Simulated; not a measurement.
A calculation on zinc-blende CdS (metastable phase) returned lattice constant a 5.881 Å, bulk modulus 60.2 GPa, cohesive energy 2.63 eV/atom.

For reference: lattice constant a 5.832 Å (measured, room temperature, no zero-point or thermal correction, our sources range from 5.818 to 5.832; as tabulated in arXiv:1206.3780); cohesive energy 2.87 eV/atom (measured, zero-point energy (9/8 kB θD) added and atomic spin-orbit splittings removed, spin-orbit-averaged atoms; as tabulated in Albrecht et al. (1997), arXiv:cond-mat/9706128).

Problem. Which level of theory produced these numbers?
A. PBE
B. rVV10
C. PBEsol
D. PBE0

Solution. D, PBE0

The others give: PBEsol 5.824 Å, 61.4 GPa, 2.92 eV/atom; rVV10 5.934 Å, 55.3 GPa, 2.72 eV/atom; PBE 5.927 Å, 53.4 GPa, 2.56 eV/atom.

Unless a cell is named, each level is at its own relaxed cell (PBE 26.02, PBE0 25.42, PBEsol 24.70, rVV10 26.12 Å³/atom).

The program's density-functional and Hartree–Fock values are scalar-relativistic unless marked +SOC, with PAW data made under PBE.
